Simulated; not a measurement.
# Li2 (triplet): correlated methods under varied settings, part 2 of 2

Gaussian basis; the settings change from run to run.

**7. BCCD(T)/def2-SVP**

in.yaml reads:

```yaml
crystal:
  periodic: [false, false, false]
  atoms:
    - {symbol: Li, position_ang: [0.000000, 0.000000, 0.000000]}
    - {symbol: Li, position_ang: [0.000000, 0.000000, 3.117600]}
basis:
  gaussian: {orbitals: def2-SVP, point_charges: [{charge: 1.00, position_ang: [3.983, -0.030, -0.185]}]}
magnetization: {spin_polarized: false, initial_magnetization: 2}
hamiltonian: {xc: {name: B3LYP}}
correlation: {method: bccd_t, electrons: valence}
output: {forces: true}
```

On the command line:

```sh
> dft run in.yaml --threads 1 --pin off --events-out ev --progress --plain --max-ram 2393MiB
```

Log:

```text
Functional definition: B3LYP
  name "B3LYP"
  cite "Stephens, Devlin, Chabalowski & Frisch, J. Phys. Chem. 98, 11623 (1994) doi:10.1021/j100096a001"
  cite "Becke, Phys. Rev. A 38, 3098 (1988) doi:10.1103/PhysRevA.38.3098"
  cite "Lee, Yang & Parr, Phys. Rev. B 37, 785 (1988) doi:10.1103/PhysRevB.37.785"
  cite "Vosko, Wilk & Nusair, Can. J. Phys. 58, 1200 (1980) doi:10.1139/p80-159"
  parameter a0 = 0.2
  parameter ax = 0.72
  parameter ac = 0.81
  exchange = (1 - a0 - ax)*slater_x + ax*b88_x + a0*exact_x
  correlation = (1 - ac)*vwn_rpa_c + ac*lyp_c
259 factors; integrals over basis functions are off by at most 1.6e-4 eV
mean field evaluation 1: about -407.7632 eV, gradient 2.1e0 eV
mean field evaluation 2: about -407.7430 eV, gradient 2.1e0 eV
mean field evaluation 4: about -407.8075 eV, gradient 2.4e-1 eV
mean field evaluation 8: about -407.8088 eV, gradient 7.0e-3 eV
mean field evaluation 16: about -407.8088 eV, gradient 7.3e-6 eV
mean field evaluation 32: about -407.5351 eV, gradient 2.7e0 eV
mean field -407.80879583 eV, -14.9866968241 hartree, gradient 7.3e-6 eV, S^2 2.000000; 5 other end points of the search recorded, 0 dependent functions left out
reference -404.42092068 eV, -14.8621947086 hartree; 4, 2 occupied and 14, 16 virtual orbitals, 259 factors
second order -0.17111368 eV of doubles, -0.03553208 eV of singles
cycle   1  -0.24367558 eV  change   -3.7e-2 eV  update   2.8e-2
cycle   2  -0.26201898 eV  change   -1.8e-2 eV  update   1.4e-2
cycle   3  -0.26281927 eV  change   -8.0e-4 eV  update   4.5e-3
cycle   4  -0.26369380 eV  change   -8.7e-4 eV  update   1.9e-3
cycle   5  -0.26362375 eV  change    7.0e-5 eV  update   8.6e-4
cycle   6  -0.26339431 eV  change    2.3e-4 eV  update   3.5e-4
cycle   7  -0.26337122 eV  change    2.3e-5 eV  update   1.3e-4
cycle   8  -0.26336470 eV  change    6.5e-6 eV  update   4.2e-5
cycle   9  -0.26336248 eV  change    2.2e-6 eV  update   2.0e-5
cycle  10  -0.26336369 eV  change   -1.2e-6 eV  update   9.9e-6
cycle  11  -0.26336575 eV  change   -2.1e-6 eV  update   5.7e-6
cycle  12  -0.26336596 eV  change   -2.2e-7 eV  update   2.9e-6
cycle  13  -0.26336578 eV  change    1.8e-7 eV  update   1.1e-6
cycle  14  -0.26336590 eV  change   -1.1e-7 eV  update   4.0e-7
perturbative correction -0.00028826 eV, -0.0000105933 hartree
the calculation of the forces begins
Total energy: -404.68457483 eV, -14.8718838201 hartree
Atom 0 at     0.000000     0.000000     0.000000 Å, force     0.727245    -0.005478    -0.171908 eV/Å
Atom 1 at     0.000000     0.000000     3.117600 Å, force    -0.200263     0.001508     0.304182 eV/Å
Dipole moment:    -0.813124     0.006124     1.229522 e Å
```

Wall time 1.3 s (1 thread of Arm Neoverse V2, shared host).

From the report: correlation -0.2637 eV; largest double amplitude 0.05.

**8. MRCISD+Q(4,6)/6-31G**

in.yaml reads:

```yaml
crystal:
  periodic: [false, false, false]
  atoms:
    - {symbol: Li, position_ang: [0.000000, 0.000000, 0.000000]}
    - {symbol: Li, position_ang: [0.000000, 0.000000, 3.117600]}
basis:
  gaussian: {orbitals: 6-31G}
magnetization: {spin_polarized: false, initial_magnetization: 2}
correlation: {method: fic_mrcisd_q, electrons: all, active_space: {window: {electrons: 4, orbitals: 6}}}
accuracy: high
```

Launched as before.

Log:

```text
Functional definition: HF
  name "HF"
  cite "Fock, Z. Phys. 61, 126 (1930) doi:10.1007/BF01340294"
  parent pbe
  exchange = exact_x
  correlation = 0
380 factors; integrals over basis functions are off by at most 1.6e-9 eV
mean field evaluation 1: about -404.0295 eV, gradient 2.1e0 eV
mean field evaluation 2: about -404.0358 eV, gradient 2.1e0 eV
mean field evaluation 4: about -404.2170 eV, gradient 4.6e-2 eV
mean field evaluation 8: about -404.2169 eV, gradient 2.0e-8 eV
mean field evaluation 16: about -403.6301 eV, gradient 3.1e-1 eV
mean field evaluation 32: about -404.1729 eV, gradient 5.3e-1 eV
mean field -404.21688472 eV, -14.8546965253 hartree, gradient 9.8e-9 eV, S^2 2.000000; 8 other end points of the search recorded, 0 dependent functions left out
reference -404.21688472 eV, -14.8546965253 hartree; 4, 2 occupied and 14, 16 virtual orbitals, 380 factors
state -404.27778810 eV, -14.8569346834 hartree
contracted CI cycle   1: correlation 0.00000000 eV, 0.0000000000 hartree, residual 1.34e0 eV
contracted CI cycle   2: correlation -0.04006640 eV, -0.0014724132 hartree, residual 6.75e-1 eV
contracted CI cycle   3: correlation -0.05467574 eV, -0.0020092964 hartree, residual 4.02e-1 eV
contracted CI cycle   4: correlation -0.05709543 eV, -0.0020982184 hartree, residual 8.51e-2 eV
contracted CI cycle   5: correlation -0.05727335 eV, -0.0021047568 hartree, residual 2.82e-2 eV
contracted CI cycle   6: correlation -0.05728934 eV, -0.0021053445 hartree, residual 1.23e-2 eV
contracted CI cycle   7: correlation -0.05729360 eV, -0.0021055009 hartree, residual 7.53e-3 eV
contracted CI cycle   8: correlation -0.05729457 eV, -0.0021055365 hartree, residual 2.28e-3 eV
contracted CI cycle   9: correlation -0.05729467 eV, -0.0021055403 hartree, residual 9.17e-4 eV
contracted CI cycle  10: correlation -0.05729468 eV, -0.0021055407 hartree, residual 2.62e-4 eV
contracted CI cycle  11: correlation -0.05729468 eV, -0.0021055408 hartree, residual 8.46e-5 eV
contracted CI cycle  12: correlation -0.05729468 eV, -0.0021055408 hartree, residual 3.34e-5 eV
state -404.27778810 eV, -14.8569346834 hartree; corrected -404.33560815 eV, -14.8590595308 hartree
WARN: 2 active orbitals are nearly empty or full. The corrections depend on them more than the energy does, and are more stable in an active space without them
Total energy: -404.33560815 eV, -14.8590595308 hartree
```

Wall time 1 s (1 thread of Arm Neoverse V2, shared host).

From the report: 125 determinants; active occupations 2.00, 0.99, 0.99, 0.01, 0.01, 0.00. The report marks this result as in doubt.

**9. MRCISD+Q(4,3)/def2-TZVP**

in.yaml reads:

```yaml
crystal:
  periodic: [false, false, false]
  atoms:
    - {symbol: Li, position_ang: [0.000000, 0.000000, 0.000000]}
    - {symbol: Li, position_ang: [0.000000, 0.000000, 3.117600]}
basis:
  gaussian: {orbitals: def2-TZVP}
magnetization: {spin_polarized: false, initial_magnetization: 2}
correlation: {method: fic_mrcisd_q, electrons: all, active_space: {window: {electrons: 4, orbitals: 3}}}
```

Launched as before.

Log:

```text
Functional definition: HF
  name "HF"
  cite "Fock, Z. Phys. 61, 126 (1930) doi:10.1007/BF01340294"
  parent pbe
  exchange = exact_x
  correlation = 0
304 factors; integrals over basis functions are off by at most 1.7e-4 eV
mean field evaluation 1: about -404.0661 eV, gradient 2.1e0 eV
mean field evaluation 2: about -404.0672 eV, gradient 2.1e0 eV
mean field evaluation 4: about -404.2803 eV, gradient 9.1e-2 eV
mean field evaluation 8: about -404.2742 eV, gradient 2.8e-6 eV
mean field evaluation 16: about -403.5936 eV, gradient 6.0e-4 eV
mean field evaluation 32: about -404.2715 eV, gradient 3.1e-1 eV
mean field -404.27424470 eV, -14.8568044657 hartree, gradient 2.5e-6 eV, S^2 2.000000; 8 other end points of the search recorded, 0 dependent functions left out
reference -404.27424470 eV, -14.8568044657 hartree; 4, 2 occupied and 24, 26 virtual orbitals, 304 factors
state -404.27424470 eV, -14.8568044657 hartree
contracted CI cycle   1: correlation 0.00000000 eV, 0.0000000000 hartree, residual 2.79e1 eV
contracted CI cycle   2: correlation -1.96897114 eV, -0.0723583548 hartree, residual 1.91e0 eV
contracted CI cycle   3: correlation -1.99219590 eV, -0.0732118491 hartree, residual 9.11e-1 eV
contracted CI cycle   4: correlation -1.99708298 eV, -0.0733914458 hartree, residual 3.28e-1 eV
contracted CI cycle   5: correlation -1.99763654 eV, -0.0734117887 hartree, residual 9.49e-2 eV
contracted CI cycle   6: correlation -1.99771140 eV, -0.0734145400 hartree, residual 3.51e-2 eV
contracted CI cycle   7: correlation -1.99772241 eV, -0.0734149445 hartree, residual 1.49e-2 eV
contracted CI cycle   8: correlation -1.99772358 eV, -0.0734149876 hartree, residual 3.97e-3 eV
contracted CI cycle   9: correlation -1.99772373 eV, -0.0734149929 hartree, residual 1.30e-3 eV
contracted CI cycle  10: correlation -1.99772374 eV, -0.0734149932 hartree, residual 3.43e-4 eV
state -404.27424470 eV, -14.8568044657 hartree; corrected -406.30325257 eV, -14.9313691296 hartree
WARN: 1 active orbitals are nearly empty or full. The corrections depend on them more than the energy does, and are more stable in an active space without them
Total energy: -406.30325257 eV, -14.9313691296 hartree
```

It took 0.33 s on 1 thread of Arm Neoverse V2, shared host.

From the report: 4 determinants; active occupations 2.00, 1.00, 1.00. The report marks this result as in doubt.

**10. FCI/6-31G**

in.yaml reads:

```yaml
crystal:
  periodic: [false, false, false]
  atoms:
    - {symbol: Li, position_ang: [0.000000, 0.000000, 0.000000]}
    - {symbol: Li, position_ang: [0.000000, 0.000000, 3.117600]}
basis:
  gaussian: {orbitals: 6-31G}
magnetization: {spin_polarized: false, initial_magnetization: 2}
correlation: {method: fci, electrons: outside_noble_gas}
accuracy: high
scf: {lower_state_search: off}
output: {forces: true}
```

Same command.

Log:

```text
Functional definition: HF
  name "HF"
  cite "Fock, Z. Phys. 61, 126 (1930) doi:10.1007/BF01340294"
  parent pbe
  exchange = exact_x
  correlation = 0
these checks for a lower state are left out or cut short: starts, cluster_reference, orbital_swaps, neighbouring_geometries, increment
380 factors; integrals over basis functions are off by at most 1.6e-9 eV
mean field evaluation 1: about -404.0295 eV, gradient 2.1e0 eV
mean field evaluation 2: about -404.0358 eV, gradient 2.1e0 eV
mean field evaluation 4: about -404.2170 eV, gradient 4.6e-2 eV
mean field evaluation 8: about -404.2169 eV, gradient 2.0e-8 eV
mean field -404.21688472 eV, -14.8546965253 hartree, gradient 9.8e-9 eV, S^2 2.000000; 0 other end points of the search recorded, 0 dependent functions left out
2 core orbitals not correlated: weight in the atoms' cores, before any rotation towards them, 1.000 or more for the frozen orbitals, at most 0.000 for the correlated occupied ones
reference -404.21688472 eV, -14.8546965253 hartree; 2, 0 occupied and 14, 16 virtual orbitals, 380 factors
state -404.31626698 eV, -14.8583487563 hartree
the calculation of the forces begins
mean field evaluation 16: about -404.2169 eV, gradient 9.8e-9 eV
Total energy: -404.31626698 eV, -14.8583487563 hartree
Atom 0 at     0.000000     0.000000     0.000000 Å, force    -0.000000    -0.000000    -0.329609 eV/Å
Atom 1 at     0.000000     0.000000     3.117600 Å, force     0.000000     0.000000     0.329609 eV/Å
Dipole moment:    -0.000000    -0.000000     0.000000 e Å
Checks for a lower state left out: starts, cluster_reference, orbital_swaps, neighbouring_geometries, increment
```

It took 0.18 s on 1 thread of Arm Neoverse V2, shared host.

From the report: 48 determinants, symmetry B1u.

**11. The runs in one table**

 † marks a result that the program doubts.

| level | correlated | functions | energy (eV) | time |
| --- | --- | --- | --- | --- |
| CCSDT(Q)/B on UHF/def2-SVP (relativity set) | outside noble gas | 18 | -404.0188 | 0.69 s |
| NEVPT4(SD)(2,5)/def2-TZVP (mean of several states) | outside noble gas | 28 | -404.0255 | 0.54 s |
| NEVPT4(SD)(4,4)/cc-pVDZ † | valence | 28 | -404.4061 | 0.45 s |
| CISD/def2-mTZVP | outside noble gas | 16 | -404.3709 | 0.06 s |
| CCSDT/cc-pVDZ (beside a point charge, on PBE orbitals) † | outside noble gas | 28 | -404.5158 | 3.3 s |
| BCCD(T)/def2-SVP (beside a point charge, on B3LYP orbitals) | valence | 18 | -404.6846 | 1.3 s |
| MRCISD+Q(4,6)/6-31G † | all | 18 | -404.3356 | 1 s |
| MRCISD+Q(4,3)/def2-TZVP † | all | 28 | -406.3033 | 0.33 s |
| FCI/6-31G | outside noble gas | 18 | -404.3163 | 0.18 s |

**12. Outcome**

What follows sums up all 2 parts.

| quantity | value |
| --- | --- |
| runs | 9 |
| quickest | CISD/def2-mTZVP, 0.06 s |
| slowest | CCSDT/cc-pVDZ (beside a point charge, on PBE orbitals) †, 3.3 s |

Total energies in different bases, with other cores or another treatment of relativity can't be set against each other. CCSDT/cc-pVDZ (beside a point charge, on PBE orbitals) † took 54 times as long as CISD/def2-mTZVP; the jobs differ in more than the method.
